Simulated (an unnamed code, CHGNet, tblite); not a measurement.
# Ladder of methods for the equilibrium lattice constant a of 2H WS2

Reference value: 3.153 Å (measured, 300 K, no zero-point or thermal correction; as tabulated in arXiv:1605.07067).

Q: What do GFN1-xTB, CHGNet 0.3.0, LDA, PBE, PBE+SOC, RPBE, PBE-D3(BJ), PBEsol-D3(BJ), r²SCAN, r²SCAN+SOC, HSE06, PBE0 give, and how far is each from the reference?

A: 
```json
[
 {"level (code)": "GFN1-xTB (tblite)", "value (Å)": "3.194", "difference (%)": "+1.30"},
 {"level (code)": "CHGNet 0.3.0", "value (Å)": "3.186", "difference (%)": "+1.05"},
 {"level (code)": "LDA (unnamed code)", "value (Å)": "3.127", "difference (%)": "-0.82"},
 {"level (code)": "PBE (unnamed code)", "value (Å)": "3.188", "difference (%)": "+1.11"},
 {"level (code)": "PBE+SOC (unnamed code)", "value (Å)": "3.187", "difference (%)": "+1.08"},
 {"level (code)": "RPBE (unnamed code)", "value (Å)": "3.211", "difference (%)": "+1.84"},
 {"level (code)": "PBE-D3(BJ) (unnamed code)", "value (Å)": "3.154", "difference (%)": "+0.03"},
 {"level (code)": "PBEsol-D3(BJ) (unnamed code)", "value (Å)": "3.115", "difference (%)": "-1.21"},
 {"level (code)": "r²SCAN (unnamed code)", "value (Å)": "3.182", "difference (%)": "+0.92"},
 {"level (code)": "r²SCAN+SOC (unnamed code)", "value (Å)": "3.181", "difference (%)": "+0.89"},
 {"level (code)": "HSE06 (unnamed code)", "value (Å)": "3.158", "difference (%)": "+0.16"},
 {"level (code)": "PBE0 (unnamed code)", "value (Å)": "3.157", "difference (%)": "+0.13"}
]
```

Leaving aside CHGNet 0.3.0 (doubt noted below): The reference is not for a static lattice or low temperature, so close values are not ranked against it. Off by more than 1.25 %, or 1.75 % on the side where a correction would as a rule narrow the miss (bounds picked here): RPBE (+1.84 %), GFN1-xTB (+1.30 %).

The measured value isn't corrected to a static lattice, so vibrations enter the comparison. The crystal itself was run without spin with LDA, PBE, RPBE, PBE-D3(BJ), PBEsol-D3(BJ), r²SCAN, HSE06, PBE0; a magnetic state was not tried in these runs. Density-functional levels without +SOC have no spin–orbit coupling. GFN1-xTB: the method was fitted mainly to molecules. GFN1-xTB: the run uses a supercell at the zone centre in place of a k mesh. CHGNet 0.3.0: the cell has another shape than the first-principles one, perhaps another minimum in the same group. CHGNet 0.3.0: the cell moved over 20 % in volume from its start. LDA: LDA has no dispersion term either, though it tends to give short spacings of layers, chains or molecules. PBE, PBE+SOC, RPBE, r²SCAN, r²SCAN+SOC, HSE06, PBE0: for a layered or molecular solid the relaxed cell lies over 5 % above the published volume, where the minimum can be shallow. PBE, PBE+SOC, RPBE, r²SCAN, r²SCAN+SOC, HSE06, PBE0: the cell comes from a level without a dispersion term, which matters for the spacing of layers, chains or molecules. Cutoffs and k meshes differ between the levels. The unnamed code's density-functional and Hartree–Fock values are scalar-relativistic unless marked +SOC, with PAW data made under PBE.

Machine-learned potentials (CHGNet 0.3.0) are trained on DFT data: a solid inside that data is no test of them.

Differences are worked out from the printed values.

The unnamed code is a quantum-chemistry and plane-wave program.
